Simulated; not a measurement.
# CaAu2: computed properties

All numbers below come from DFT PBEsol, scalar-relativistic, plane waves, PAW.

Settings: cutoff 420 eV, Γ-centred mesh 10×10×10 on the computed 6-atom cell, Gaussian smearing of 0.10 eV; no spin polarisation.

The structure is relaxed at this level of theory with its symmetry kept. Whether it is the stable form of this composition wasn't checked.

```
CELL_PARAMETERS angstrom
-2.29250 3.48993 4.07398
2.29250 -3.48993 4.07398
2.29250 3.48993 -4.07398
ATOMIC_POSITIONS crystal
Ca 0.79351 0.54351 0.25000
Ca 0.20649 0.45649 0.75000
Au 0.20344 0.16106 0.04238
Au 0.61868 0.16106 0.45762
Au 0.79656 0.83894 0.95762
Au 0.38132 0.83894 0.54238
```

| Item | Value |
| --- | --- |
| Space group | Imma (No. 74) |
| Volume per atom | 21.73 Å³ |
| Formation energy from the elements' standard states (uncorrected) | -0.677 eV/atom |
| Kohn–Sham band gap | none (metal) |
| Density of states at the Fermi level | 1.92 states/eV per cell |
| Bulk modulus | 73 GPa |
| Its pressure derivative | 4.7 |
| Bader charges (e) | Ca (2 in the cell) 1.40, Au (4 in the cell) -0.70 |

Spin-orbit coupling is left out, which matters for the bands of heavy elements.

Time and hardware: 8 of the runs behind this needed 0.71 s to 5.1 min of wall time each (median 3.9 min), on 1 to 4 threads of Intel Xeon Platinum 8124M (Skylake/Cascade Lake) or Intel Xeon Platinum 8488C (Sapphire Rapids), where recorded. Some hosts were shared, and the program was a development build.
